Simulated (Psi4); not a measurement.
**TPSSh/aug-cc-pVDZ run of CH2Cl2 (dichloromethane)**

What is the energy change on altering one bond length of CH2Cl2 (dichloromethane) at TPSSh/aug-cc-pVDZ? 

Program for the calculation: Psi4 1.11.

**The experiment to reproduce.**

NIST CCCBDB quotes, for the gas: dipole moment 1.6 D.

How close the calculation comes is told below.

## 1. The molecule

CH2Cl2 has 5 atoms, charge 0, and is taken as a singlet. As SMILES, `ClCCl`. The shape is that of a PBE0-D4/def2-TZVP optimisation.

Bond lengths: Cl1–C2 1.762 Å, C2–Cl3 1.762 Å, C2–H4 1.086 Å, C2–H5 1.086 Å. Angles: Cl1–C2–Cl3 112.9°, Cl1–C2–H4 108.1°, Cl1–C2–H5 108.1°, Cl3–C2–H4 108.1°, Cl3–C2–H5 108.1°, H4–C2–H5 111.4°.

## 2. Energy and forces at TPSSh/aug-cc-pVDZ

The input, ch2cl2.xyz:

```xyz
5
CH2Cl2
Cl     1.630750    -0.338670     0.265360
C     -0.101090    -0.082670     0.062890
Cl    -0.474220     1.284450    -0.984760
H     -0.525010    -0.976700    -0.384090
H     -0.530410     0.113600     1.040610
```

The input, job.py:

```python
import psi4

psi4.set_memory(2200000000)
psi4.set_num_threads(1)
psi4.set_output_file('psi4.out', False)

with open('ch2cl2.xyz') as f:
    atoms = ''.join(f.readlines()[2:])
mol = psi4.geometry('0 1\n' + atoms + 'symmetry c1\nno_reorient\nno_com')

psi4.set_options({
    'basis': 'aug-cc-pVDZ',
    'puream': True,
    'e_convergence': 1e-09,
    'd_convergence': 1e-08,
    'scf_type': 'pk',
    'dft_radial_points': 99,
    'dft_spherical_points': 590,
})

e_tot, wfn = psi4.gradient('tpssh', molecule=mol, return_wfn=True)
psi4.oeprop(wfn, 'LOWDIN_CHARGES', 'MAYER_INDICES', 'DIPOLE')
print('gradient / Eh bohr^-1')
print(e_tot.np.round(6))
print(f'energy = {wfn.energy():.10f} Eh')
```

Launch:

```sh
$ python job.py
```

psi4.out:

```text
[...]
  Running in c1 symmetry.
[...]
  Nuclear repulsion =  134.840211842416522
[...]
  Multiplicity = 1
[...]
  Nalpha       = 21
  Nbeta        = 21
[...]
    Number of basis functions: 95
[...]
   @RKS iter   1:  -959.62179842020828   -1.31291e-02   5.23420e-03 DIIS/ADIIS
[...]
   @RKS iter  10:  -959.75417569588126   -2.38742e-12   9.36839e-10 DIIS
[...]
    Orbital Energies [Eh]
    ---------------------
    Doubly Occupied:
       1A   -101.403179     2A   -101.403178     3A    -10.249004
       4A     -9.394019     5A     -9.393996     6A     -7.143107
       7A     -7.143105     8A     -7.132209     9A     -7.132208
      10A     -7.131716    11A     -7.131716    12A     -0.891845
      13A     -0.812386    14A     -0.652631    15A     -0.486298
      16A     -0.453608    17A     -0.438266    18A     -0.320996
      19A     -0.317576    20A     -0.300636    21A     -0.294650
[...]
  @RKS Final Energy:  -959.75417569588126
   => Energetics <=
    Nuclear Repulsion Energy =            134.8402118424165224
    One-Electron Energy =               -1591.3885699107611345
    Two-Electron Energy =                 553.4018394370591523
    DFT Exchange-Correlation Energy =     -56.6076570645957773
    Empirical Dispersion Energy =           0.0000000000000000
    VV10 Nonlocal Energy =                  0.0000000000000000
    Total Energy =                       -959.7541756958812584
[...]
  -Total Gradient:
     Atom            X                  Y                   Z
    ------   -----------------  -----------------  -----------------
       1       -0.012007895428     0.001894634646    -0.001495828298
       2        0.006622349596     0.005417170809    -0.004114816723
       3        0.002737702976    -0.009474697113     0.007261009516
       4        0.001313888826     0.003630267313     0.002501352945
       5        0.001340494158    -0.001462027305    -0.004155785794
[...]
 Multipole Moments:
 ------------------------------------------------------------------------------------
     Multipole            Electronic (a.u.)      Nuclear  (a.u.)        Total (a.u.)
 ------------------------------------------------------------------------------------
 L = 1.  Multiply by 2.5417464519 to convert [e a0] to [Debye]
 Dipole X            :        -34.4720661           34.0132750           -0.4587910
 Dipole Y            :        -28.1903372           27.8151434           -0.3751938
 Dipole Z            :         21.4426521          -21.1572603            0.2853918
 Magnitude           :                                                    0.6578055
[...]
```

Standard output:

```text
gradient / Eh bohr^-1
[[-0.012008  0.001895 -0.001496]
 [ 0.006622  0.005417 -0.004115]
 [ 0.002738 -0.009475  0.007261]
 [ 0.001314  0.00363   0.002501]
 [ 0.00134  -0.001462 -0.004156]]
energy = -959.7541756959 Eh
```

Wall time 76 s (1 thread of Intel Xeon Platinum 8259CL at 2.50GHz (Skylake/Cascade Lake), shared host); peak memory 1.4 GiB.

## 3. The distorted shape

The input, run_ase.py:

```python
import numpy as np
from ase.calculators.psi4 import Psi4
from ase import Atoms

atoms = Atoms(['Cl', 'C', 'Cl', 'H', 'H'], positions=[
    [1.817315, -1.022232, 0.789186],
    [0.085475, -0.766232, 0.586716],
    [-0.474220, 1.284450, -0.984760],
    [-0.338445, -1.660262, 0.139736],
    [-0.343845, -0.569962, 1.564436],
])
calc = Psi4(atoms=atoms, method='tpssh', basis='aug-cc-pVDZ', memory='2200MB', num_threads=1, charge=0, multiplicity=1, label='psi4-calc')
calc.psi4.set_options({'puream': True, 'e_convergence': 1e-09, 'd_convergence': 1e-08, 'scf_type': 'pk', 'dft_radial_points': 99, 'dft_spherical_points': 590})
atoms.calc = calc

forces = atoms.get_forces()
print(f'energy: {atoms.get_potential_energy():.6f} eV')
print('forces / eV A^-1')
print(np.round(forces, 5))
```

Launch:

```sh
$ python run_ase.py
```

psi4-calc.dat:

```text
[...]
  Running in c1 symmetry.
[...]
  Nuclear repulsion =  111.870639063608195
[...]
  Multiplicity = 1
[...]
  Nalpha       = 21
  Nbeta        = 21
[...]
    Number of basis functions: 95
[...]
   @RKS iter   1:  -959.52129834637799   -3.31245e-01   5.36817e-03 ADIIS/DIIS
[...]
   @RKS iter  12:  -959.67461609458098   -2.33058e-11   4.43771e-09 DIIS
[...]
    Orbital Energies [Eh]
    ---------------------
    Doubly Occupied:
       1A   -101.453226     2A   -101.372818     3A    -10.290331
       4A     -9.442198     5A     -9.357857     6A     -7.190937
       7A     -7.182063     8A     -7.179077     9A     -7.107736
      10A     -7.096428    11A     -7.096379    12A     -0.893976
      13A     -0.742326    14A     -0.692291    15A     -0.494378
      16A     -0.464989    17A     -0.393146    18A     -0.339053
      19A     -0.307723    20A     -0.274899    21A     -0.274741
[...]
  @RKS Final Energy:  -959.67461609458098
   => Energetics <=
    Nuclear Repulsion Energy =            111.8706390636081949
    One-Electron Energy =               -1545.3569680357745710
    Two-Electron Energy =                 530.2597059075782227
    DFT Exchange-Correlation Energy =     -56.4479930299928867
    Empirical Dispersion Energy =           0.0000000000000000
    VV10 Nonlocal Energy =                  0.0000000000000000
    Total Energy =                       -959.6746160945809834
[...]
 Multipole Moments:
 ------------------------------------------------------------------------------------
     Multipole            Electronic (a.u.)      Nuclear  (a.u.)        Total (a.u.)
 ------------------------------------------------------------------------------------
 L = 1.  Multiply by 2.5417464519 to convert [e a0] to [Debye]
 Dipole X            :          2.0478762           -1.8939730            0.1539031
 Dipole Y            :          1.0520086           -2.3296167           -1.2776082
 Dipole Z            :         -0.7973215            1.7756367            0.9783151
 Magnitude           :                                                    1.6164991
[...]
  -Total Gradient:
     Atom            X                  Y                   Z
    ------   -----------------  -----------------  -----------------
       1        0.020371628792    -0.011285611874     0.008713390730
       2       -0.021961875634    -0.000188084250     0.000066699957
       3       -0.009972548188     0.039555547804    -0.030309083707
       4        0.005746831408    -0.006957723604     0.020023819531
       5        0.005818463234    -0.021126161686     0.001506738908
[...]
```

The script printed:

```text
energy: -26114.076436 eV
forces / eV A^-1
[[-1.04755  0.58033 -0.44806]
 [ 1.12933  0.00967 -0.00343]
 [ 0.51281 -2.03403  1.55856]
 [-0.29551  0.35778 -1.02967]
 [-0.2992   1.08635 -0.07748]]
```

Wall time 74 s (1 thread of Intel Xeon Platinum 8259CL at 2.50GHz (Skylake/Cascade Lake), shared host); peak memory 1.4 GiB.

## 4. Results

Level: TPSSh/aug-cc-pVDZ.

| quantity | value |
| --- | --- |
| first shape: total energy | -959.75418 Eh |
| first shape: dipole moment | 1.67 D |
| first shape: HOMO energy | -8.02 eV |
| first shape: LUMO energy | -0.79 eV |
| first shape: HOMO–LUMO gap | 7.22 eV |
| first shape: largest force on an atom | 0.630 eV/Å |
| distorted shape: total energy | -959.67462 Eh |
| distorted shape: dipole moment | 4.11 D |
| distorted shape: HOMO energy | -7.48 eV |
| distorted shape: LUMO energy | -5.00 eV |
| distorted shape: HOMO–LUMO gap | 2.48 eV |
| distorted shape: largest force on an atom | 2.613 eV/Å |
| energy change with the C2–Cl3 bond stretched from 1.762 to 2.643 Å | 2.165 eV |

What this shows: One bond (distorted shape) is far stretched, which a spin-restricted single reference describes badly; a broken-symmetry solution may lie lower. With the C2–Cl3 bond stretched from 1.762 to 2.643 Å the energy rises by 2.16 eV (209 kJ/mol). The first shape isn't relaxed at this level, so the change isn't measured from a minimum. A restricted reference can't describe the breaking bond well at this length. The largest force (first shape) is 0.63 eV/Å: the shape isn't a stationary point for this species at this level. The measured dipole moment is 1.60 D (NIST CCCBDB); the computed value is 0.07 D (4 %) too high.
